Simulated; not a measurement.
# C₂H₅ClNOP: single points with varied inputs

Aim: run C₂H₅ClNOP under a spread of inputs, and see what each costs and gives.

Program: an electronic-structure code, Gaussian basis. Level of theory: the settings change from run to run. These are calculated values, not measurements.

### Step 1. The molecule

The structure was relaxed beforehand with PBE0-D4 in a triple-zeta def2 set.

SMILES `OP/N=C/CCl`, 11 atoms, charge 0, spin multiplicity 1.

Atoms are counted from 1 here; the program's logs count them from 0.

Bond lengths: O1–P2 1.626 Å, O1–H7 0.964 Å, P2–N3 1.729 Å, P2–H8 1.432 Å, N3–C4 1.261 Å, C4–C5 1.492 Å, C4–H9 1.100 Å, C5–Cl6 1.783 Å, C5–H10 1.092 Å, C5–H11 1.088 Å. Angles: P2–O1–H7 113.1°, O1–P2–N3 100.2°, O1–P2–H8 100.5°, N3–P2–H8 92.9°, P2–N3–C4 120.4°, N3–C4–C5 120.6°, N3–C4–H9 124.0°, C5–C4–H9 115.4°, C4–C5–Cl6 110.1°, C4–C5–H10 110.7°, C4–C5–H11 110.4°, Cl6–C5–H10 106.7°, Cl6–C5–H11 108.8°, H10–C5–H11 110.0°.

As a file:

```xyz
11
charge 0, multiplicity 1
O     1.16948   -2.83664   -0.23022
P     0.20246   -1.96369    0.74234
N     0.28648   -0.42603   -0.04459
C    -0.59122    0.45246    0.17590
C    -0.51308    1.78701   -0.48569
Cl   -2.08803    2.20439   -1.20888
H     1.95471   -2.35443   -0.51414
H     1.13397   -1.57634    1.75883
H    -1.44602    0.31022    0.85286
H    -0.28505    2.56718    0.24331
H     0.24160    1.77866   -1.26901
```

### Step 2. BHLYP/aug-cc-pVDZ

Set apart from the defaults: atoms shaken by 0.08 Å, D4 dispersion.

File in.yaml:

```yaml
crystal:
  periodic: [false, false, false]
  atoms:
    - {symbol: O, position_ang: [1.321330, -2.730792, -0.060556]}
    - {symbol: P, position_ang: [0.298142, -1.987097, 0.636076]}
    - {symbol: N, position_ang: [0.427206, -0.461314, -0.033633]}
    - {symbol: C, position_ang: [-0.720730, 0.396962, 0.252985]}
    - {symbol: C, position_ang: [-0.520865, 1.955841, -0.487483]}
    - {symbol: Cl, position_ang: [-2.043435, 2.144058, -1.247400]}
    - {symbol: H, position_ang: [1.890359, -2.376849, -0.456735]}
    - {symbol: H, position_ang: [1.004071, -1.394782, 1.792695]}
    - {symbol: H, position_ang: [-1.549136, 0.176798, 0.809641]}
    - {symbol: H, position_ang: [-0.157225, 2.542703, 0.005670]}
    - {symbol: H, position_ang: [0.227365, 1.788255, -1.167301]}
basis:
  gaussian: {orbitals: aug-cc-pVDZ}
hamiltonian: {xc: {name: BHLYP}, dispersion: d4}
```

The run is started by

```bash
$ dft run in.yaml --threads 4 --pin off --events-out ev --progress --plain --max-ram 10444MiB
```

Standard output:

```text
Functional definition: BHLYP
  name "BHLYP"
  cite "Becke, J. Chem. Phys. 98, 1372 (1993) doi:10.1063/1.464304"
  cite "Becke, Phys. Rev. A 38, 3098 (1988) doi:10.1103/PhysRevA.38.3098"
  cite "Lee, Yang & Parr, Phys. Rev. B 37, 785 (1988) doi:10.1103/PhysRevB.37.785"
  parameter a = 0.5
  exchange = (1 - a)*b88_x + a*exact_x
  correlation = lyp_c
2061 factors; their error is unknown
mean field evaluation 1: about -27486.9179 eV, gradient 6.1e1 eV
mean field evaluation 2: about -27485.4790 eV, gradient 6.6e1 eV
mean field evaluation 4: about -27494.3329 eV, gradient 5.3e0 eV
mean field evaluation 8: about -27494.3966 eV, gradient 9.3e-2 eV
mean field evaluation 16: about -27494.7215 eV, gradient 3.6e-4 eV
mean field -27494.72151587 eV, -1010.4123791168 hartree, gradient 2.5e-5 eV, S^2 0.000000; 0 other end points of the search recorded, 0 dependent functions left out
reference -27494.72177284 eV, -1010.4123885600 hartree; 32, 32 occupied and 159, 159 virtual orbitals, 2061 factors
Total energy: -27495.02793113 eV, -1010.4236396698 hartree
```

Run time: 3 s. Hardware: 4 threads of Arm Neoverse V2, shared host; peak memory 0.54 GiB.

### Step 3. wPBEh/def2-TZVPP

Options: charge -1, multiplicity 2, restricted open-shell orbitals, atoms shaken by 0.15 Å.

File in.yaml:

```yaml
crystal:
  periodic: [false, false, false]
  atoms:
    - {symbol: O, position_ang: [1.392988, -2.868715, -0.162996]}
    - {symbol: P, position_ang: [0.398365, -1.904665, 0.576481]}
    - {symbol: N, position_ang: [0.372710, -0.170391, -0.043090]}
    - {symbol: C, position_ang: [-0.787534, 0.550659, 0.255955]}
    - {symbol: C, position_ang: [-0.627422, 1.609557, -0.505710]}
    - {symbol: Cl, position_ang: [-1.994041, 2.244453, -0.990581]}
    - {symbol: H, position_ang: [1.674767, -2.491531, -0.573702]}
    - {symbol: H, position_ang: [1.048136, -1.460099, 1.941832]}
    - {symbol: H, position_ang: [-1.332313, 0.431034, 0.775663]}
    - {symbol: H, position_ang: [-0.101164, 2.588000, 0.511838]}
    - {symbol: H, position_ang: [0.319433, 1.890460, -1.144160]}
basis:
  gaussian: {orbitals: def2-TZVPP}
total_charge: -1
magnetization: {spin_polarized: false, initial_magnetization: 1}
hamiltonian: {xc: {name: wPBEh}}
output: {forces: true}
```

Same command.

Standard output, cut to the lines that bear on the results:

```text
Functional definition: wPBEh
  name "wPBEh"
  cite "Heyd, Scuseria & Ernzerhof, J. Chem. Phys. 118, 8207 (2003) doi:10.1063/1.1564060"
  cite "Krukau, Vydrov, Izmaylov & Scuseria, J. Chem. Phys. 125, 224106 (2006) doi:10.1063/1.2404663"
  cite "Heyd & Scuseria, J. Chem. Phys. 120, 7274 (2004) doi:10.1063/1.1668634"
  cite "Ernzerhof & Perdew, J. Chem. Phys. 109, 3313 (1998) doi:10.1063/1.476928"
  cite "Perdew, Burke & Ernzerhof, Phys. Rev. Lett. 77, 3865 (1996) doi:10.1103/PhysRevLett.77.3865"
  parent pbe
[...]
1586 factors; their error is unknown
116 factors; integrals over basis functions are off by at most 4.1e-7 eV
[...]
mean field -27478.84754249 eV, -1009.8290213545 hartree, gradient 7.6e-5 eV, S^2 0.750000; 1 other end points of the search recorded, 0 dependent functions left out
[...]
Atom 1 at     0.398365    -1.904665     0.576481 Å, force    -4.781552     4.578275     4.337250 eV/Å
Atom 2 at     0.372710    -0.170391    -0.043090 Å, force     0.354897    -4.411034     1.385237 eV/Å
Atom 3 at    -0.787534     0.550659     0.255955 Å, force    25.198054    -1.111157   -21.159950 eV/Å
Atom 4 at    -0.627422     1.609557    -0.505710 Å, force     6.133066     6.008325     1.116178 eV/Å
Atom 5 at    -1.994041     2.244453    -0.990581 Å, force    -5.686676     3.369175    -2.635197 eV/Å
Atom 6 at     1.674767    -2.491531    -0.573702 Å, force    31.340987    38.763708   -44.292067 eV/Å
Atom 7 at     1.048136    -1.460099     1.941832 Å, force     0.223146    -1.037921    -1.418879 eV/Å
Atom 8 at    -1.332313     0.431034     0.775663 Å, force   -22.230380    -5.186582    21.188960 eV/Å
Atom 9 at    -0.101164     2.588000     0.511838 Å, force    -0.531392    -0.234110    -1.258780 eV/Å
Atom 10 at     0.319433     1.890460    -1.144160 Å, force    -2.190174    -1.650197     0.965925 eV/Å
Dipole moment:    -0.073672    -0.184129    -0.410397 e Å
```

Run time: 12 s. Hardware: 4 threads of Arm Neoverse V2, shared host; peak memory 1.4 GiB.

Largest force 66.683 eV/Å.

### Step 4. r2SCANh/6-31++G**

This run has D4 dispersion.

File in.yaml:

```yaml
crystal:
  periodic: [false, false, false]
  atoms:
    - {symbol: O, position_ang: [1.169476, -2.836640, -0.230222]}
    - {symbol: P, position_ang: [0.202461, -1.963691, 0.742339]}
    - {symbol: N, position_ang: [0.286481, -0.426030, -0.044591]}
    - {symbol: C, position_ang: [-0.591216, 0.452460, 0.175904]}
    - {symbol: C, position_ang: [-0.513083, 1.787014, -0.485691]}
    - {symbol: Cl, position_ang: [-2.088028, 2.204391, -1.208881]}
    - {symbol: H, position_ang: [1.954707, -2.354433, -0.514145]}
    - {symbol: H, position_ang: [1.133972, -1.576339, 1.758825]}
    - {symbol: H, position_ang: [-1.446019, 0.310221, 0.852863]}
    - {symbol: H, position_ang: [-0.285047, 2.567183, 0.243310]}
    - {symbol: H, position_ang: [0.241597, 1.778665, -1.269012]}
basis:
  gaussian: {orbitals: "6-31++G**"}
hamiltonian: {xc: {name: r2SCANh}, dispersion: d4}
output: {forces: true}
```

Same command.

Standard output, cut to the lines that bear on the results:

```text
Functional definition: r2SCANh
  name "r2SCANh"
  cite "Bursch, Neugebauer, Ehlert & Grimme, J. Chem. Phys. 156, 134105 (2022) doi:10.1063/5.0086040"
  cite "Furness, Kaplan, Ning, Perdew & Sun, J. Phys. Chem. Lett. 11, 8208 (2020) doi:10.1021/acs.jpclett.0c02405"
  cite "Furness, Kaplan, Ning, Perdew & Sun, J. Phys. Chem. Lett. 11, 9248 (2020) doi:10.1021/acs.jpclett.0c03077"
  parent r2scan
[...]
1356 factors; integrals over basis functions are off by at most 9.4e-4 eV
[...]
mean field -27497.95160050 eV, -1010.5310825374 hartree, gradient 6.6e-5 eV, S^2 0.000000; 0 other end points of the search recorded, 0 dependent functions left out
[...]
reference -27497.95163164 eV, -1010.5310836818 hartree; 32, 32 occupied and 120, 120 virtual orbitals, 1356 factors
Total energy: -27498.02268256 eV, -1010.5336947547 hartree
[...]
Atom 1 at     0.202461    -1.963691     0.742339 Å, force    -0.444288    -0.068502     0.576453 eV/Å
Atom 2 at     0.286481    -0.426030    -0.044591 Å, force     0.530317    -0.122141    -0.312267 eV/Å
Atom 3 at    -0.591216     0.452460     0.175904 Å, force    -0.449846     0.332446     0.167420 eV/Å
Atom 4 at    -0.513083     1.787014    -0.485691 Å, force     0.253102     0.040073     0.066740 eV/Å
Atom 5 at    -2.088028     2.204391    -1.208881 Å, force    -0.319460     0.096952    -0.146525 eV/Å
Atom 6 at     1.954707    -2.354433    -0.514145 Å, force     0.109431     0.021472    -0.070182 eV/Å
Atom 7 at     1.133972    -1.576339     1.758825 Å, force     0.011628     0.013085     0.009722 eV/Å
Atom 8 at    -1.446019     0.310221     0.852863 Å, force    -0.059324     0.015129     0.034792 eV/Å
Atom 9 at    -0.285047     2.567183     0.243310 Å, force     0.019130     0.025298     0.028422 eV/Å
Atom 10 at     0.241597     1.778665    -1.269012 Å, force     0.044949    -0.018147    -0.022709 eV/Å
Dipole moment:     0.378417     0.366183     0.301481 e Å
```

Wall time 3.8 s (4 threads of Arm Neoverse V2, shared host); peak memory 0.42 GiB.

Largest force 0.731 eV/Å, dipole 2.91 D.

### Step 5. RPA/aug-cc-pVTZ

Changes to in.yaml since step 4:

```diff
@@ -15,4 +15,4 @@
 basis:
-  gaussian: {orbitals: "6-31++G**"}
-hamiltonian: {xc: {name: r2SCANh}, dispersion: d4}
-output: {forces: true}
+  gaussian: {orbitals: aug-cc-pVTZ}
+hamiltonian: {xc: {name: HF}}
+correlation: {method: rpa}
```

The command is unchanged.

Standard output:

```text
Functional definition: HF
  name "HF"
  cite "Fock, Z. Phys. 61, 126 (1930) doi:10.1007/BF01340294"
  parent pbe
  exchange = exact_x
  correlation = 0
2285 factors; integrals over basis functions are off by at most 9.0e-4 eV
mean field evaluation 1: about -27432.9633 eV, gradient 4.4e1 eV
mean field evaluation 2: about -27433.2085 eV, gradient 4.4e1 eV
mean field evaluation 4: about -27437.5504 eV, gradient 4.9e0 eV
mean field evaluation 8: about -27437.6478 eV, gradient 4.6e-1 eV
mean field evaluation 16: about -27437.6493 eV, gradient 2.1e-6 eV
mean field -27437.64926810 eV, -1008.3150126959 hartree, gradient 2.1e-6 eV, S^2 0.000000; 0 other end points of the search recorded, 0 dependent functions left out
14 core orbitals not correlated: weight in the atoms' cores, before any rotation towards them, 1.000 or more for the frozen orbitals, at most 0.000 for the correlated occupied ones
reference -27437.64926810 eV, -1008.3150126959 hartree; 18, 18 occupied and 367, 367 virtual orbitals, 2285 factors
Total energy: -27473.66764176 eV, -1009.6386635139 hartree
```

It took 15 s on 4 threads of Arm Neoverse V2, shared host; peak memory 2 GiB.

### Step 6. PBE/def2-mTZVPP

Options: coordinates scaled by 1.12, D4 dispersion.

File in.yaml:

```yaml
crystal:
  periodic: [false, false, false]
  atoms:
    - {symbol: O, position_ang: [1.309813, -3.177037, -0.257848]}
    - {symbol: P, position_ang: [0.226756, -2.199334, 0.831420]}
    - {symbol: N, position_ang: [0.320859, -0.477154, -0.049941]}
    - {symbol: C, position_ang: [-0.662162, 0.506755, 0.197013]}
    - {symbol: C, position_ang: [-0.574653, 2.001456, -0.543974]}
    - {symbol: Cl, position_ang: [-2.338591, 2.468918, -1.353947]}
    - {symbol: H, position_ang: [2.189272, -2.636964, -0.575843]}
    - {symbol: H, position_ang: [1.270048, -1.765499, 1.969884]}
    - {symbol: H, position_ang: [-1.619542, 0.347447, 0.955207]}
    - {symbol: H, position_ang: [-0.319252, 2.875245, 0.272508]}
    - {symbol: H, position_ang: [0.270589, 1.992105, -1.421293]}
basis:
  gaussian: {orbitals: def2-mTZVPP}
hamiltonian: {xc: {name: PBE}, dispersion: d4}
output: {forces: true}
```

Launched as before.

Standard output, cut to the lines that bear on the results:

```text
Functional definition: PBE
  name "PBE"
  cite "Perdew, Burke & Ernzerhof, Phys. Rev. Lett. 77, 3865 (1996) doi:10.1103/PhysRevLett.77.3865"
  parent pbe
[...]
1472 factors; their error is unknown
[...]
mean field -27487.55897305 eV, -1010.1491605229 hartree, gradient 4.7e-5 eV, S^2 0.000000; 0 other end points of the search recorded, 0 dependent functions left out
[...]
reference -27487.55901322 eV, -1010.1491619991 hartree; 32, 32 occupied and 133, 133 virtual orbitals, 1472 factors
Total energy: -27487.79416142 eV, -1010.1578035362 hartree
Atom 0 at     1.309813    -3.177037    -0.257848 Å, force     1.179120     3.028193     0.423535 eV/Å
Atom 1 at     0.226756    -2.199334     0.831420 Å, force     2.497428     1.021125    -0.879133 eV/Å
Atom 2 at     0.320859    -0.477154    -0.049941 Å, force    -3.739666     2.967677     1.403250 eV/Å
Atom 3 at    -0.662162     0.506755     0.197013 Å, force     1.707301    -2.309564    -0.290291 eV/Å
Atom 4 at    -0.574653     2.001456    -0.543974 Å, force     1.095671    -0.555544     0.427218 eV/Å
Atom 5 at    -2.338591     2.468918    -1.353947 Å, force     2.099438    -0.617393     1.004366 eV/Å
Atom 6 at     2.189272    -2.636964    -0.575843 Å, force    -2.879754    -1.451448     1.207632 eV/Å
Atom 7 at     1.270048    -1.765499     1.969884 Å, force    -1.212961    -0.448198    -1.557162 eV/Å
Atom 8 at    -1.619542     0.347447     0.955207 Å, force     2.244555     0.454171    -1.793237 eV/Å
Atom 9 at    -0.319252     2.875245     0.272508 Å, force    -0.825757    -2.067465    -1.922477 eV/Å
Atom 10 at     0.270589     1.992105    -1.421293 Å, force    -2.165376    -0.021555     1.976300 eV/Å
Dipole moment:     0.342285     0.272150     0.378801 e Å
```

Wall time 1.4 s (4 threads of Arm Neoverse V2, shared host).

Largest force 4.976 eV/Å, dipole 2.78 D.

### Step 7. B3LYP5/def2-SVPD

Set apart from the defaults: atoms shaken by 0.03 Å, the search for lower states set to off.

File in.yaml:

```yaml
crystal:
  periodic: [false, false, false]
  atoms:
    - {symbol: O, position_ang: [1.135632, -2.848010, -0.271321]}
    - {symbol: P, position_ang: [0.175669, -1.979831, 0.702839]}
    - {symbol: N, position_ang: [0.276591, -0.424448, -0.018855]}
    - {symbol: C, position_ang: [-0.631358, 0.491904, 0.189624]}
    - {symbol: C, position_ang: [-0.542366, 1.803948, -0.480206]}
    - {symbol: Cl, position_ang: [-2.083461, 2.205424, -1.179983]}
    - {symbol: H, position_ang: [1.974862, -2.308254, -0.511802]}
    - {symbol: H, position_ang: [1.142860, -1.590402, 1.742714]}
    - {symbol: H, position_ang: [-1.425083, 0.301152, 0.836171]}
    - {symbol: H, position_ang: [-0.237787, 2.613513, 0.209294]}
    - {symbol: H, position_ang: [0.187331, 1.809997, -1.272120]}
basis:
  gaussian: {orbitals: def2-SVPD}
hamiltonian: {xc: {name: B3LYP5}}
scf: {lower_state_search: off}
output: {forces: true}
```

The command is unchanged.

Standard output, cut to the lines that bear on the results:

```text
Functional definition: B3LYP5
  name "B3LYP5"
  cite "Stephens, Devlin, Chabalowski & Frisch, J. Phys. Chem. 98, 11623 (1994) doi:10.1021/j100096a001"
  cite "Becke, Phys. Rev. A 38, 3098 (1988) doi:10.1103/PhysRevA.38.3098"
  cite "Lee, Yang & Parr, Phys. Rev. B 37, 785 (1988) doi:10.1103/PhysRevB.37.785"
  cite "Vosko, Wilk & Nusair, Can. J. Phys. 58, 1200 (1980) doi:10.1139/p80-159"
[...]
1539 factors; their error is unknown
[...]
mean field -27487.25954335 eV, -1010.1381566845 hartree, gradient 2.8e-6 eV, S^2 0.000000; 0 other end points of the search recorded, 0 dependent functions left out
[...]
reference -27487.25985454 eV, -1010.1381681203 hartree; 32, 32 occupied and 142, 142 virtual orbitals, 1539 factors
Total energy: -27487.25985454 eV, -1010.1381681203 hartree
Atom 0 at     1.135632    -2.848010    -0.271321 Å, force     2.797963     0.802518    -1.306838 eV/Å
[...]
Atom 2 at     0.276591    -0.424448    -0.018855 Å, force    -1.360415     2.142526    -0.363283 eV/Å
Atom 3 at    -0.631358     0.491904     0.189624 Å, force     3.590067    -1.956806    -1.283770 eV/Å
Atom 4 at    -0.542366     1.803948    -0.480206 Å, force     0.947301     0.543825     0.667843 eV/Å
Atom 5 at    -2.083461     2.205424    -1.179983 Å, force    -1.541419     0.569435    -0.631877 eV/Å
Atom 6 at     1.974862    -2.308254    -0.511802 Å, force    -1.781687    -1.396473     0.330709 eV/Å
Atom 7 at     1.142860    -1.590402     1.742714 Å, force    -0.394729    -0.276234    -0.279435 eV/Å
Atom 8 at    -1.425083     0.301152     0.836171 Å, force    -1.969266    -0.141575     1.403817 eV/Å
Atom 9 at    -0.237787     2.613513     0.209294 Å, force    -0.235898    -0.154368     0.109887 eV/Å
Atom 10 at     0.187331     1.809997    -1.272120 Å, force     0.548397    -0.306639    -0.457961 eV/Å
Dipole moment:     0.307137     0.392217     0.244942 e Å
Checks for a lower state left out: stability, starts, cluster_reference, orbital_swaps, neighbouring_geometries, increment
```

It took 2.1 s on 4 threads of Arm Neoverse V2, shared host; peak memory 0.48 GiB.

Largest force 4.286 eV/Å, dipole 2.67 D.

### Step 8. rPW86-PBE/6-31G*

This run has charge +1, multiplicity 2, coordinates scaled by 0.96, D3(BJ) dispersion.

File in.yaml:

```yaml
crystal:
  periodic: [false, false, false]
  atoms:
    - {symbol: O, position_ang: [1.122697, -2.723174, -0.221013]}
    - {symbol: P, position_ang: [0.194362, -1.885144, 0.712646]}
    - {symbol: N, position_ang: [0.275022, -0.408989, -0.042807]}
    - {symbol: C, position_ang: [-0.567568, 0.434361, 0.168868]}
    - {symbol: C, position_ang: [-0.492559, 1.715534, -0.466264]}
    - {symbol: Cl, position_ang: [-2.004507, 2.116215, -1.160526]}
    - {symbol: H, position_ang: [1.876519, -2.260255, -0.493579]}
    - {symbol: H, position_ang: [1.088613, -1.513285, 1.688472]}
    - {symbol: H, position_ang: [-1.388179, 0.297812, 0.818748]}
    - {symbol: H, position_ang: [-0.273645, 2.464496, 0.233578]}
    - {symbol: H, position_ang: [0.231933, 1.707518, -1.218251]}
basis:
  gaussian: {orbitals: "6-31G*"}
total_charge: 1
magnetization: {spin_polarized: true, initial_magnetization: 1}
hamiltonian: {xc: {name: rPW86-PBE}, dispersion: d3bj}
output: {forces: true}
```

Launched as before.

Standard output, cut to the lines that bear on the results:

```text
Functional definition: rPW86-PBE
  name "rPW86-PBE"
  cite "Murray, Lee & Langreth, J. Chem. Theory Comput. 5, 2754 (2009) doi:10.1021/ct900365q"
  cite "Perdew, Burke & Ernzerhof, Phys. Rev. Lett. 77, 3865 (1996) doi:10.1103/PhysRevLett.77.3865"
  parent pbe
[...]
1302 factors; their error is unknown
[...]
mean field -27523.49370042 eV, -1011.4697373964 hartree, gradient 5.9e-6 eV, S^2 0.752993; 5 other end points of the search recorded, 0 dependent functions left out
[...]
reference -27523.49379436 eV, -1011.4697408486 hartree; 32, 31 occupied and 76, 77 virtual orbitals, 1302 factors
Total energy: -27523.76608477 eV, -1011.4797473367 hartree
Atom 0 at     1.122697    -2.723174    -0.221013 Å, force    -1.577088    -3.502720    -0.396473 eV/Å
Atom 1 at     0.194362    -1.885144     0.712646 Å, force     0.218858    -0.670295     0.776525 eV/Å
Atom 2 at     0.275022    -0.408989    -0.042807 Å, force     2.111941    -2.663812    -1.233181 eV/Å
Atom 3 at    -0.567568     0.434361     0.168868 Å, force    -2.757509     2.792266     0.651385 eV/Å
Atom 4 at    -0.492559     1.715534    -0.466264 Å, force     0.225109     1.255307    -0.311122 eV/Å
Atom 5 at    -2.004507     2.116215    -1.160526 Å, force    -2.145573     0.362382    -1.010328 eV/Å
Atom 6 at     1.876519    -2.260255    -0.493579 Å, force     2.682513     1.253031    -1.192705 eV/Å
Atom 7 at     1.088613    -1.513285     1.688472 Å, force     0.529068    -0.010192     1.760672 eV/Å
Atom 8 at    -1.388179     0.297812     0.818748 Å, force    -1.517893    -0.285065     0.897529 eV/Å
Atom 9 at    -0.273645     2.464496     0.233578 Å, force     0.656752     1.375604     1.434617 eV/Å
Atom 10 at     0.231933     1.707518    -1.218251 Å, force     1.573821     0.093494    -1.376918 eV/Å
Dipole moment:     0.526723    -0.207745     0.581442 e Å
```

Run time: 6.5 s. Hardware: 4 threads of Arm Neoverse V2, shared host; peak memory 0.31 GiB.

Largest force 3.978 eV/Å, ⟨S²⟩ 0.753.

(Continued in part 2 of 2.)
